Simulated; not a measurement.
InAs:
```yaml
crystal:
  lattice:
    - [0.00000, 3.04366, 3.04366]
    - [3.04366, 0.00000, 3.04366]
    - [3.04366, 3.04366, 0.00000]
  atoms:
    - { symbol: In, position: [0.00000, 0.00000, 0.00000] }
    - { symbol: As, position: [0.75000, 0.75000, 0.75000] }
```

Relaxed with PBEsol. Special points in fractions of this cell's reciprocal vectors: Γ (0.000, 0.000, 0.000); X (0.500, 0.000, 0.500); U (0.625, 0.250, 0.625); K (0.375, 0.375, 0.750); L (0.500, 0.500, 0.500); W (0.500, 0.250, 0.750).

Q: List the band energies nearest the Fermi level at these points for DFT-PBEsol with spin–orbit coupling with PAW potentials.

A: In eV from the Fermi level; about four levels below and three above (degenerate sets whole), none deeper than 8.9 eV; points with the same levels are listed once.

```csv
k,below,above
Γ,-0.50 -0.50 -0.35 -0.35,0.00 0.00 0.00 0.00
X,-2.40 -2.40 -2.39 -2.39,1.37 1.37 1.88 1.88
U,-3.34 -3.33 -2.03 -2.02,1.92 1.92 4.03
L,-1.21 -1.21 -0.96 -0.96,0.72 0.72 4.41 4.41
W,-3.07 -3.00 -2.97 -2.87,3.88 4.06 4.09
```

Space group F-43m (zinc blende). The PBEsol relaxation kept the symmetry of its start. The measured gap is 0.44 eV (E0, Γ; static lattice; as given in arXiv:2302.06325), which this level misses. The Fermi level of a semimetal is unsure by some 0.05 eV on such meshes.

Potentials: the earlier of the program's two PAW sets. The files were generated under PBE; for other functionals the program regenerates the frozen cores, and for LDA and PBEsol the local potential too.
